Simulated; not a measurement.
## 1T (CdI2-type) ZrS2, enthalpy of formation

Reference value: -1.96 eV/atom (measured, 298 K, no zero-point or thermal correction, sources range from -1.995 to -1.960; as tabulated in Zhang et al. (2018), doi:10.1038/s41524-018-0065-z).

Problem. Which of these levels comes closest to the reference?
(A) PBE-D3(BJ)
(B) r²SCAN-D4
(C) PBE
(D) LDA

Solution. B, r²SCAN-D4

```csv
level (code),value (eV/atom),difference (eV/atom)
LDA,-1.610,+0.350
PBE,-1.566,+0.394
PBE-D3(BJ),-1.595,+0.365
r²SCAN-D4,-1.809,+0.151
```

Of these levels r²SCAN-D4 (+0.151 eV/atom) comes nearest. PBE (+0.394 eV/atom) lies farthest from it. No level tried lands within 0.1 eV/atom. All 4 levels lie above the reference.

The measured value isn't corrected to a static lattice, so vibrations enter the comparison.  LDA, PBE: the cell comes from a level without a dispersion term, which matters for the spacing of layers, chains or molecules. Each level is taken at its own relaxed cell. The program's density-functional and Hartree–Fock values are scalar-relativistic unless marked +SOC, with PAW data made under PBE.

Differences are worked out from the printed values.
